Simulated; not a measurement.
PbO (P4/nmm): measured values beside static-lattice DFT from the program (plane waves, PAW), each functional on its own relaxed cell.

Basis and source of the measured values:
- a, c: room temperature; as given in P. Canepa, P. Ugliengo, M. Alfredsson, The Journal of Physical Chemistry C (2012), arXiv:1204.2842
- B₀: temperature not stated; as given in P. Canepa, P. Ugliengo, M. Alfredsson, The Journal of Physical Chemistry C (2012), arXiv:1204.2842
- gap: optical gap; temperature not stated; as given in Jiangang He, Cesare Franchini, Journal of Physics Condensed Matter (2017), arXiv:1706.08159
- ΔH_f: room temperature; 298 K; as given in arXiv:1811.08952

```
quantity                           measured    LDA    PBE  PBE+D3(BJ)  r²SCAN+D4
---------------------------------  --------  -----  -----  ----------  ---------
a (Å)                                 3.975  3.944  4.056       4.034      3.984
c (Å)                                 5.023  4.893  5.598       4.995      5.120
B₀ (GPa)                               23.1   24.6    7.3           –       19.3
gap (eV)                               2.03   1.05   1.80        1.27       1.64
ΔH_f (eV/atom)                        -1.14  -1.14  -1.08       -1.08      -1.24
gap with spin–orbit coupling (eV)      2.03      –      –        1.23       1.59
```

Where the basis is not the static lattice, differences also hold thermal and zero-point effects, which the calculations leave out.

Relaxed far from the usual cell of the phase: PbO, P4/nmm (Pb on 2c, O on 2a) with PBE. Weakly bound layers, chains or molecules computed without a dispersion correction, so cells and soft constants are ill determined: PbO, P4/nmm (Pb on 2c, O on 2a) with LDA; PbO, P4/nmm (Pb on 2c, O on 2a) with PBE. All cells were relaxed under the symmetry of their starts (and spin orders); stability against distortions was not tested throughout. Spin–orbit coupling is left out wherever it is not named.

Potentials: the later of the program's two PAW sets.

The program is a plane-wave DFT code.

Formation energies count from the lowest solids of the elements computed at the same level, not from gases.
